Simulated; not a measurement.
We consider chalcopyrite ZnSiP₂, described by revPBE (plane waves, PAW).

Settings: plane-wave cutoff 520 eV, 10×10×10 k mesh, Fermi–Dirac smearing 0.01 eV, scalar-relativistic PAW data made under PBE.

Computed at the level's own relaxed cell.

### Question
Estimate the lattice parameter c, volume per atom, pressure derivative B′ of the bulk modulus, lattice constant a and band gap that the calculation returns.

### Answer

- lattice parameter c: 10.593 Å
- volume per atom: 19.70 Å³/atom
- pressure derivative B′ of the bulk modulus: 4.5
- lattice constant a: 5.454 Å
- band gap: 1.45 eV (direct)

Measured, for comparison: band gap 2.1 eV (temperature not stated, no zero-point or thermal correction, single crystal, optical, our sources range from 2.07 to 2.30; as tabulated in Martinez et al. (2015), arXiv:1506.05371); lattice parameter c 10.450 Å, lattice constant a 5.399 Å (293 K, no zero-point or thermal correction; as tabulated in Martinez et al. (2015), arXiv:1506.05371). Computed (rounded) less measured: band gap -0.65 eV (-0.62 eV to -0.85 eV over the range), lattice parameter c +1.4 %, lattice constant a +1.0 %.

Note: the bulk modulus comes from volumes at which shape and atoms were relaxed.

The result took around 16 core-minutes (rough).
